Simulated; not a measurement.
With PBEsol in a plane-wave PAW code, C in the diamond structure (Fd-3m) relaxes to a = 3.554 Å. C has 4 nearest neighbours from 1.54 Å (tetrahedral).

It is gapped at this level: 4.03 eV (indirect). The valence maximum lies at Γ and the conduction minimum on the Γ–X line, 73 % of the way from Γ (6 equivalent valleys).

Measured, for comparison: gap (eV) 5.48 [0 K or low temperature; as given in arXiv:1206.3780] against 4.03; a (Å) 3.553 [static lattice; 0 K; as given in Daniel Mejia-Rodriguez, S. B. Trickey, Physical review. B. (2018), arXiv:1807.09216] against 3.554. The calculation is for a static lattice.

Symmetry was held in the PBEsol relaxation.

Potentials: the later of the program's two PAW sets.
